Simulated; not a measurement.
# BH₂ (doublet): correlated methods under varied settings at scale of all distances = 2.369

What do other methods and options give for BH₂ (doublet) at this geometry, and how long do they take?

The runs use an electronic-structure code, Gaussian basis; the settings change from run to run.

11 further runs of the same task are left out: 7 that didn't finish, 4 set aside as unsound or not needed.

## (1) The system

The geometry derives from a PBE0/def2-TZVP stationary point (not a proven minimum). All distances are scaled together.

3 atoms, charge 0, spin multiplicity 2.

Atoms are counted from 1 here; the program's logs count them from 0.

No contacts short enough for the rule that draws bonds.

## (2) MP2 on UHF/cc-pVDZ

The input, in.yaml:

```yaml
crystal:
  periodic: [false, false, false]
  atoms:
    - {symbol: B, position_ang: [0.000000, -0.189535, 0.000000]}
    - {symbol: H, position_ang: [0.000000, 1.016459, -2.551432]}
    - {symbol: H, position_ang: [0.000000, 1.016459, 2.551432]}
basis:
  gaussian: {orbitals: cc-pVDZ}
magnetization: {spin_polarized: true, initial_magnetization: 1}
correlation: {method: mp2, electrons: valence}
```

The run is started by

```bash
> dft run in.yaml --threads 1 --pin off --events-out ev --progress --plain --max-ram 2393MiB
```

What it wrote:

```text
Functional definition: HF
  name "HF"
  cite "Fock, Z. Phys. 61, 126 (1930) doi:10.1007/BF01340294"
  parent pbe
  exchange = exact_x
  correlation = 0
217 factors; integrals over basis functions are off by at most 5.7e-4 eV
mean field evaluation 1: about -690.5760 eV, gradient 7.9e0 eV
mean field evaluation 2: about -690.5763 eV, gradient 7.9e0 eV
mean field evaluation 4: about -693.4927 eV, gradient 4.5e0 eV
mean field evaluation 8: about -694.7427 eV, gradient 1.0e-1 eV
mean field evaluation 16: about -694.6101 eV, gradient 2.1e0 eV
mean field evaluation 32: about -694.6914 eV, gradient 1.5e-2 eV
mean field evaluation 64: about -694.6296 eV, gradient 4.6e-1 eV
mean field evaluation 96: about -694.7422 eV, gradient 1.1e-1 eV
mean field evaluation 128: about -694.6795 eV, gradient 2.5e-1 eV
mean field evaluation 160: about -693.4920 eV, gradient 4.5e0 eV
mean field -694.74306556 eV, -25.5313367455 hartree, gradient 6.3e-6 eV, S^2 1.655316; 20 other end points of the search recorded, 0 dependent functions left out
1 core orbitals not correlated: weight in the atoms' cores, before any rotation towards them, 1.000 or more for the frozen orbitals, at most 0.000 for the correlated occupied ones
reference -694.74306556 eV, -25.5313367455 hartree; 3, 2 occupied and 20, 21 virtual orbitals, 217 factors
second order -1.04968983 eV of doubles, -0.00000000 eV of singles
Total energy: -695.79275538 eV, -25.5699121351 hartree
```

Wall time 0.3 s (1 thread of Intel Xeon Platinum 8375C at 2.90GHz, shared host).

From the report: ⟨S²⟩ of the determinant 1.655 (pure doublet: 0.75). The determinant is far from a pure spin state, so its energy mixes those of several spin states (harmless only where they are near-degenerate, as at dissociation).

## (3) HF/def2-mTZVP

The input, in.yaml:

```yaml
crystal:
  periodic: [false, false, false]
  atoms:
    - {symbol: B, position_ang: [0.000000, -0.189535, 0.000000]}
    - {symbol: H, position_ang: [0.000000, 1.016459, -2.551432]}
    - {symbol: H, position_ang: [0.000000, 1.016459, 2.551432]}
basis:
  gaussian: {orbitals: def2-mTZVP}
magnetization: {spin_polarized: false, initial_magnetization: 1}
hamiltonian: {xc: hf}
scf: {lower_state_search: off}
output: {forces: true, orbitals: {seedname: orbitals}}
```

Launched as before.

What it wrote (excerpt; [...] marks lines left out):

```text
Functional definition: HF
  name "HF"
  cite "Fock, Z. Phys. 61, 126 (1930) doi:10.1007/BF01340294"
  parent pbe
[...]
247 factors; integrals over basis functions are off by at most 2.5e-4 eV
[...]
mean field -692.88665274 eV, -25.4631148326 hartree, gradient 8.4e-6 eV, S^2 0.750000; 0 other end points of the search recorded, 0 dependent functions left out
[...]
reference -692.88665274 eV, -25.4631148326 hartree; 4, 3 occupied and 21, 22 virtual orbitals, 247 factors
WARN: the results are in doubt because the forces break the atoms' symmetry
Total energy: -692.88665274 eV, -25.4631148326 hartree
Atom 0 at     0.000000    -0.189535     0.000000 Å, force     0.000000     0.824453     1.966232 eV/Å
Atom 1 at     0.000000     1.016459    -2.551432 Å, force    -0.000000     0.052466    -0.083614 eV/Å
Atom 2 at     0.000000     1.016459     2.551432 Å, force    -0.000000    -0.876919    -1.882618 eV/Å
Dipole moment:     0.000000    -0.389016    -0.850979 e Å
In doubt: the forces break the atoms' symmetry
Checks for a lower state left out: stability, starts, cluster_reference, orbital_swaps, neighbouring_geometries, increment
```

Run time: 0.15 s. Hardware: 1 thread of Intel Xeon Platinum 8375C at 2.90GHz, shared host.

The program marks this result as in doubt; its last lines say why.

## (4) CASSCF(3,5)/def2-SVPD

The input, in.yaml:

```yaml
crystal:
  periodic: [false, false, false]
  atoms:
    - {symbol: B, position_ang: [0.000000, -0.189535, 0.000000]}
    - {symbol: H, position_ang: [0.000000, 1.016459, -2.551432]}
    - {symbol: H, position_ang: [0.000000, 1.016459, 2.551432]}
basis:
  gaussian: {orbitals: def2-SVPD}
magnetization: {spin_polarized: false, initial_magnetization: 1}
correlation: {active_space: {window: {electrons: 3, orbitals: 5}}}
```

The command is unchanged.

What it wrote:

```text
Functional definition: HF
  name "HF"
  cite "Fock, Z. Phys. 61, 126 (1930) doi:10.1007/BF01340294"
  parent pbe
  exchange = exact_x
  correlation = 0
357 factors; integrals over basis functions are off by at most 4.3e-4 eV
mean field evaluation 1: about -689.6260 eV, gradient 9.4e0 eV
mean field evaluation 2: about -689.6262 eV, gradient 9.4e0 eV
mean field evaluation 4: about -690.7981 eV, gradient 8.9e-1 eV
mean field evaluation 8: about -690.8206 eV, gradient 2.2e-3 eV
mean field evaluation 16: about -690.8206 eV, gradient 1.4e-4 eV
mean field evaluation 32: about -689.6260 eV, gradient 9.4e0 eV
mean field -691.96422596 eV, -25.4292162738 hartree, gradient 3.0e-6 eV, S^2 0.750000; 4 other end points of the search recorded, 0 dependent functions left out
reference -691.96422596 eV, -25.4292162738 hartree; 4, 3 occupied and 32, 33 virtual orbitals, 357 factors
state -694.15931605 eV, -25.5098843467 hartree
Total energy: -694.15931605 eV, -25.5098843467 hartree
```

It took 1.4 s on 1 thread of Intel Xeon Platinum 8375C at 2.90GHz, shared host.

From the report: 50 determinants; active occupations 1.44, 1.00, 0.44, 0.12, 0.00.

## (5) BCCD/aug-cc-pVDZ

The input, in.yaml:

```yaml
crystal:
  periodic: [false, false, false]
  atoms:
    - {symbol: B, position_ang: [0.000000, -0.189535, 0.000000]}
    - {symbol: H, position_ang: [0.000000, 1.016459, -2.551432]}
    - {symbol: H, position_ang: [0.000000, 1.016459, 2.551432]}
basis:
  gaussian: {orbitals: aug-cc-pVDZ}
magnetization: {spin_polarized: true, initial_magnetization: 1}
hamiltonian: {xc: {name: B3LYP}}
correlation: {method: bccd, electrons: valence, diis_vectors: 1}
output: {forces: true}
```

Same command.

What it wrote (excerpt; [...] marks lines left out):

```text
Functional definition: B3LYP
  name "B3LYP"
  cite "Stephens, Devlin, Chabalowski & Frisch, J. Phys. Chem. 98, 11623 (1994) doi:10.1021/j100096a001"
  cite "Becke, Phys. Rev. A 38, 3098 (1988) doi:10.1103/PhysRevA.38.3098"
  cite "Lee, Yang & Parr, Phys. Rev. B 37, 785 (1988) doi:10.1103/PhysRevB.37.785"
  cite "Vosko, Wilk & Nusair, Can. J. Phys. 58, 1200 (1980) doi:10.1139/p80-159"
[...]
396 factors; integrals over basis functions are off by at most 5.6e-4 eV
[...]
mean field -698.91553159 eV, -25.6846720440 hartree, gradient 2.5e-7 eV, S^2 1.341214; 9 other end points of the search recorded, 0 dependent functions left out
1 core orbitals not correlated: weight in the atoms' cores, before any rotation towards them, 1.000 or more for the frozen orbitals, at most 0.000 for the correlated occupied ones
reference -694.21659291 eV, -25.5119892326 hartree; 3, 2 occupied and 37, 38 virtual orbitals, 396 factors
second order -1.40807970 eV of doubles, -0.25749391 eV of singles
cycle   1  -2.08548812 eV  change   -4.1e-1 eV  update   7.2e-2
[...]
cycle   4  -2.42931698 eV  change    4.3e-7 eV  update   1.7e-7
WARN: the results are in doubt because among natural orbitals full CI differs from the method by -0.088 eV
[...]
Total energy: -696.64590990 eV, -25.6012649852 hartree
Atom 0 at     0.000000    -0.189535     0.000000 Å, force     0.000000     0.460777    -0.000000 eV/Å
Atom 1 at     0.000000     1.016459    -2.551432 Å, force     0.000000    -0.230388     0.389200 eV/Å
Atom 2 at     0.000000     1.016459     2.551432 Å, force    -0.000000    -0.230388    -0.389200 eV/Å
Dipole moment:    -0.000000    -0.116603     0.000000 e Å
In doubt: among natural orbitals full CI differs from the method by -0.088 eV
```

It took 7 s on 1 thread of Intel Xeon Platinum 8375C at 2.90GHz, shared host.

From the report: ⟨S²⟩ of the determinant 1.341 (pure doublet: 0.75); correlation -2.4293 eV; largest double amplitude 0.10. The determinant is far from a pure spin state, so its energy mixes those of several spin states (harmless only where they are near-degenerate, as at dissociation). The program marks this result as in doubt; its last lines say why.

## (6) CCSD(T) on UHF/aug-cc-pVDZ

in.yaml, as its differences from that of step 5:

```diff
@@ -9,4 +9,5 @@
 magnetization: {spin_polarized: true, initial_magnetization: 1}
-hamiltonian: {xc: {name: B3LYP}}
-correlation: {method: bccd, electrons: valence, diis_vectors: 1}
+hamiltonian: {pseudopotentials: {relativity: scalar}}
+correlation: {method: ccsd_t, electrons: all}
+accuracy: high
 output: {forces: true}
```

The command is unchanged.

What it wrote (excerpt; [...] marks lines left out):

```text
Functional definition: HF
  name "HF"
  cite "Fock, Z. Phys. 61, 126 (1930) doi:10.1007/BF01340294"
  parent pbe
[...]
780 factors; integrals over basis functions are off by at most 2.2e-9 eV
[...]
mean field -694.94114064 eV, -25.5386158705 hartree, gradient 2.4e-8 eV, S^2 1.657132; 26 other end points of the search recorded, 0 dependent functions left out
determinant -694.94114064 eV, -25.5386158705 hartree, with singles and doubles -696.75662994 eV, -25.6053338716 hartree
determinant -694.88831051 eV, -25.5366743989 hartree, with singles and doubles -696.64400013 eV, -25.6011948025 hartree
determinant -694.82692236 eV, -25.5344184261 hartree, with singles and doubles -696.52063352 eV, -25.5966611633 hartree
determinant -694.81767465 eV, -25.5340785791 hartree, with singles and doubles -696.54788288 eV, -25.5976625586 hartree
[...]
determinant -693.12440336 eV, -25.4718520071 hartree, with singles and doubles -696.77236542 eV, -25.6059121401 hartree
determinant -693.12440336 eV, -25.4718520071 hartree, with singles and doubles -696.77243849 eV, -25.6059148253 hartree
reference -694.94114064 eV, -25.5386158705 hartree; 4, 3 occupied and 37, 38 virtual orbitals, 780 factors
second order -1.12982262 eV of doubles, -0.00000000 eV of singles
cycle   1  -1.92229208 eV  change    8.3e-7 eV  update   7.3e-6
[...]
cycle  40  -1.92227099 eV  change  -5.8e-11 eV  update  1.9e-10
perturbative correction -0.07843480 eV, -0.0028824256 hartree
[...]
Total energy: -696.94184643 eV, -25.6121404520 hartree
Relativity: scalar
Atom 0 at     0.000000    -0.189535     0.000000 Å, force    -0.000000     0.523942    -0.000000 eV/Å
Atom 1 at     0.000000     1.016459    -2.551432 Å, force     0.000000    -0.261971     0.468550 eV/Å
Atom 2 at     0.000000     1.016459     2.551432 Å, force     0.000000    -0.261971    -0.468550 eV/Å
Dipole moment:    -0.000000    -0.127034     0.000000 e Å
```

Run time: 16 s. Hardware: 1 thread of Intel Xeon Platinum 8375C at 2.90GHz, shared host.

From the report: ⟨S²⟩ of the determinant 1.657 (pure doublet: 0.75); correlation -2.0007 eV; T1 0.051; largest double amplitude 0.10. The determinant is far from a pure spin state, so its energy mixes those of several spin states (harmless only where they are near-degenerate, as at dissociation).

## (7) CCSDT on UHF/aug-cc-pVDZ

in.yaml, as its differences from that of step 6:

```diff
@@ -9,5 +9,3 @@
 magnetization: {spin_polarized: true, initial_magnetization: 1}
-hamiltonian: {pseudopotentials: {relativity: scalar}}
-correlation: {method: ccsd_t, electrons: all}
-accuracy: high
-output: {forces: true}
+correlation: {method: ccsdt, electrons: all, diis_vectors: 4}
+scf: {lower_state_search: full}
```

Launched as before.

What it wrote (excerpt; [...] marks lines left out):

```text
Functional definition: HF
  name "HF"
  cite "Fock, Z. Phys. 61, 126 (1930) doi:10.1007/BF01340294"
  parent pbe
[...]
684 factors; integrals over basis functions are off by at most 1.9e-7 eV
[...]
mean field -694.76362079 eV, -25.5320921365 hartree, gradient 4.5e-6 eV, S^2 1.657234; 29 other end points of the search recorded, 0 dependent functions left out
determinant -694.76362079 eV, -25.5320921365 hartree, with singles and doubles -696.57954621 eV, -25.5988261646 hartree
determinant -694.71079975 eV, -25.5301509988 hartree, with singles and doubles -696.46688912 eV, -25.5946860931 hartree
determinant -694.64938605 eV, -25.5278940872 hartree, with singles and doubles -696.34344612 eV, -25.5901496463 hartree
determinant -694.64002179 eV, -25.5275499569 hartree, with singles and doubles -696.37069348 eV, -25.5911509684 hartree
[...]
determinant -694.71079975 eV, -25.5301509988 hartree, with singles and doubles -696.55983298 eV, -25.5981017169 hartree
determinant -694.64938605 eV, -25.5278940872 hartree, with singles and doubles -696.34762830 eV, -25.5903033385 hartree
determinant -694.64002179 eV, -25.5275499569 hartree, with singles and doubles -696.41059985 eV, -25.5926175004 hartree
determinant -694.61165258 eV, -25.5265074078 hartree, with singles and doubles -696.31808712 eV, -25.5892177201 hartree
determinant -692.94767218 eV, -25.4653572559 hartree, with singles and doubles -696.59517111 eV, -25.5994003690 hartree
determinant -692.94767218 eV, -25.4653572559 hartree, with singles and doubles -696.59539819 eV, -25.5994087141 hartree
reference -694.76362079 eV, -25.5320921365 hartree; 4, 3 occupied and 37, 38 virtual orbitals, 684 factors
second order -1.12984412 eV of doubles, -0.00000000 eV of singles
cycle   1  -1.50182911 eV  change   -3.7e-1 eV  update   7.0e-2
[...]
cycle  93  -2.12209028 eV  change   -9.7e-8 eV  update   1.2e-7
Total energy: -696.88571107 eV, -25.6100775159 hartree
```

It took 31 s on 1 thread of Intel Xeon Platinum 8375C at 2.90GHz, shared host.

From the report: ⟨S²⟩ of the determinant 1.657 (pure doublet: 0.75); correlation -2.1221 eV; T1 0.089; largest double amplitude 0.20. The determinant is far from a pure spin state, so its energy mixes those of several spin states (harmless only where they are near-degenerate, as at dissociation).

## (8) All runs side by side

Where basis and cores are those of an earlier FCI/aug-cc-pVDZ run (-696.8673 eV), and the state is the same kind, the miss against it is given. † marks a result that the program doubts.

| level | correlated | functions | energy (eV) | from FCI (meV) | time |
| --- | --- | --- | --- | --- | --- |
| MP2 on UHF/cc-pVDZ | valence | 24 | -695.7928 |  | 0.3 s |
| HF/def2-mTZVP † |  | 25 | -692.8867 |  | 0.15 s |
| CASSCF(3,5)/def2-SVPD |  | 36 | -694.1593 |  | 1.4 s |
| BCCD/aug-cc-pVDZ (on B3LYP orbitals) † | valence | 41 | -696.6459 | 221.4 | 7 s |
| CCSD(T) on UHF/aug-cc-pVDZ (relativity set) | all | 41 | -696.9418 |  | 16 s |
| CCSDT on UHF/aug-cc-pVDZ | all | 41 | -696.8857 |  | 31 s |

## (9) Summary of results

```
quantity                           value
    runs                               6
quickest         HF/def2-mTZVP †, 0.15 s
 slowest  CCSDT on UHF/aug-cc-pVDZ, 31 s
```

Total energies in different bases, with other cores or another treatment of relativity can't be set against each other. CCSDT on UHF/aug-cc-pVDZ took 207 times as long as HF/def2-mTZVP †; the jobs differ in more than the method. Cores frozen from Kohn-Sham orbitals shift the total energy.
